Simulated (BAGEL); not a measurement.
# CH3Cl (SMILES CCl): HF/3-21G (density fitting with qzvpp-jkfit)

Aim: the energy change on altering one bond length of CH3Cl at HF/3-21G (density fitting with qzvpp-jkfit), from 2 runs. 

The results are computed with BAGEL 1.2.2.

16 further runs of the same task are left out: 1 that didn't finish, 15 set aside as unsound or not needed.

**Measured values to compare with.**

From NIST CCCBDB, for the gas: dipole moment 1.87 D.

The runs below are set against these values where they give the same quantity.

**1. Starting point**

CH3Cl: 5 atoms, total charge 0, spin state singlet. SMILES: `CCl`. The coordinates come from a PBE0-D4/def2-TZVP relaxation.

Bond lengths: C1–Cl2 1.773 Å, C1–H3 1.087 Å, C1–H4 1.088 Å, C1–H5 1.088 Å. Angles: Cl2–C1–H3 108.7°, Cl2–C1–H4 108.7°, Cl2–C1–H5 108.6°, H3–C1–H4 110.3°, H3–C1–H5 110.3°, H4–C1–H5 110.3°.

**2. The energy at HF/3-21G (density fitting with qzvpp-jkfit)**

Input file hf.json:

```json
{ "bagel": [

{
  "title": "molecule",
  "basis": "3-21g",
  "df_basis": "qzvpp-jkfit",
  "angstrom": true,
  "geometry": [
    { "atom": "C", "xyz": [   -0.120900,    0.010000,    0.051300 ] },
    { "atom": "Cl", "xyz": [    1.469400,   -0.290800,   -0.672500 ] },
    { "atom": "H", "xyz": [   -0.284800,   -0.715400,    0.844700 ] },
    { "atom": "H", "xyz": [   -0.880000,   -0.097100,   -0.720100 ] },
    { "atom": "H", "xyz": [   -0.133800,    1.019700,    0.455100 ] }
  ]
},
{ "title": "hf", "charge": 0 },
{ "title": "print", "file": "orbitals.molden", "orbitals": true }

]}
```

Started as:

```bash
$ BAGEL_NUM_THREADS=1 BAGEL hf.json > hf.out
```

The log of the run:

```text
* using 1 threads per process

  ===============================================================
  ===============================================================

  *** Geometry ***

  { "atom" : "C", "xyz" : [     -0.228468,      0.018897,      0.096943 ] },
  { "atom" : "Cl", "xyz" : [      2.776764,     -0.549532,     -1.270841 ] },
  { "atom" : "H", "xyz" : [     -0.538194,     -1.351910,      1.596252 ] },
  { "atom" : "H", "xyz" : [     -1.662959,     -0.183492,     -1.360792 ] },
  { "atom" : "H", "xyz" : [     -0.252845,      1.926954,      0.860014 ] },

  Number of auxiliary basis functions:      257

  Since a DF basis is specified, we compute 2- and 3-index integrals:
    o Being stored without compression. Storage requirement is 0.002 GB

  Number of basis functions:       28
  Number of electrons      :       26

    * METHOD: MOLECULE                             0.04

  *** RHF ***

  === Nuclear Repulsion ===
    51.5382871537

      * DIIS with orbital gradients will be used.

  === RHF iteration (3-21g) ===
      0       -496.66263470          0.01421323           0.00
      1       -496.68300467          0.00378060           0.00
      2       -496.68420668          0.00134380           0.00
      3       -496.68441419          0.00018603           0.00
      4       -496.68441822          0.00004370           0.00
      5       -496.68441864          0.00000904           0.00
      6       -496.68441865          0.00000227           0.00
      7       -496.68441865          0.00000019           0.00
      8       -496.68441865          0.00000005           0.00
      9       -496.68441865          0.00000002           0.00
     10       -496.68441865          0.00000000           0.00
    * SCF iteration converged.

    * Permanent dipole moment:
           (    0.865395,    -0.163709,    -0.393859) a.u.

    * METHOD: HF                                   0.07

    * METHOD: PRINT                                0.00

  ===============================================================
```

Wall time 0.22 s (1 thread of Arm Neoverse V2, shared host).

**3. The distorted shape**

Input file hf.json:

```json
{ "bagel" : [

{
  "title" : "molecule",
  "basis" : "3-21g",
  "df_basis" : "qzvpp-jkfit",
  "angstrom" : true,
  "geometry" : [
    { "atom" : "C", "xyz" : [      -0.038947,       0.372715,      -0.345416 ] },
    { "atom" : "Cl", "xyz" : [       1.551353,       0.071915,      -1.069216 ] },
    { "atom" : "H", "xyz" : [      -0.284800,      -0.715400,       0.844700 ] },
    { "atom" : "H", "xyz" : [      -0.798047,       0.265615,      -1.116816 ] },
    { "atom" : "H", "xyz" : [      -0.051847,       1.382415,       0.058384 ] }
  ]
},

{ "title" : "hf" },

{ "title" : "print", "file" : "orbitals.molden", "orbitals" : true }

]}
```

Started as:

```bash
$ BAGEL_NUM_THREADS=1 BAGEL hf.json > hf.out
```

The log of the run:

```text
* using 1 threads per process

  ===============================================================
  ===============================================================

  *** Geometry ***

  { "atom" : "C", "xyz" : [     -0.073599,      0.704329,     -0.652742 ] },
  { "atom" : "Cl", "xyz" : [      2.931632,      0.135900,     -2.020525 ] },
  { "atom" : "H", "xyz" : [     -0.538194,     -1.351910,      1.596252 ] },
  { "atom" : "H", "xyz" : [     -1.508090,      0.501940,     -2.110476 ] },
  { "atom" : "H", "xyz" : [     -0.097977,      2.612386,      0.110330 ] },

  Number of auxiliary basis functions:      257

  Since a DF basis is specified, we compute 2- and 3-index integrals:
    o Being stored without compression. Storage requirement is 0.002 GB

  Number of basis functions:       28
  Number of electrons      :       26

    * METHOD: MOLECULE                             0.04

  *** RHF ***

  === Nuclear Repulsion ===
    49.8780943074

      * DIIS with orbital gradients will be used.

  === RHF iteration (3-21g) ===
      0       -496.57148500          0.01411246           0.00
      1       -496.59407362          0.00499359           0.00
      2       -496.59621791          0.00194786           0.00
      3       -496.59660636          0.00036522           0.00
      4       -496.59662792          0.00010002           0.00
      5       -496.59663024          0.00001923           0.00
      6       -496.59663031          0.00000466           0.00
      7       -496.59663032          0.00000051           0.00
      8       -496.59663032          0.00000019           0.00
      9       -496.59663032          0.00000006           0.00
     10       -496.59663032          0.00000001           0.00
     11       -496.59663032          0.00000000           0.00
    * SCF iteration converged.

    * Permanent dipole moment:
           (    0.777504,    -0.255316,    -0.251002) a.u.

    * METHOD: HF                                   0.07

    * METHOD: PRINT                                0.00

  ===============================================================
```

Run time: 0.24 s. Hardware: 1 thread of Arm Neoverse V2, shared host.

**4. What came out**

At HF/3-21G (density fitting with qzvpp-jkfit):

| quantity | value |
| --- | --- |
| first shape: total energy | -496.68442 Eh |
| first shape: dipole moment | 2.45 D |
| first shape: HOMO energy | -11.89 eV |
| first shape: LUMO energy | 5.63 eV |
| first shape: HOMO–LUMO gap | 17.52 eV |
| distorted shape: total energy | -496.59663 Eh |
| distorted shape: dipole moment | 2.18 D |
| distorted shape: HOMO energy | -11.17 eV |
| distorted shape: LUMO energy | 3.64 eV |
| distorted shape: HOMO–LUMO gap | 14.81 eV |
| energy change with the C1–H3 bond stretched from 1.087 to 1.631 Å | 2.389 eV |

With the C1–H3 bond stretched from 1.087 to 1.631 Å the energy rises by 2.39 eV (230 kJ/mol). The first shape isn't relaxed at this level, so the change isn't measured from a minimum. Experiment gives 1.87 D for the dipole moment (NIST CCCBDB), so the computed value is 0.58 D (31 %) too high.
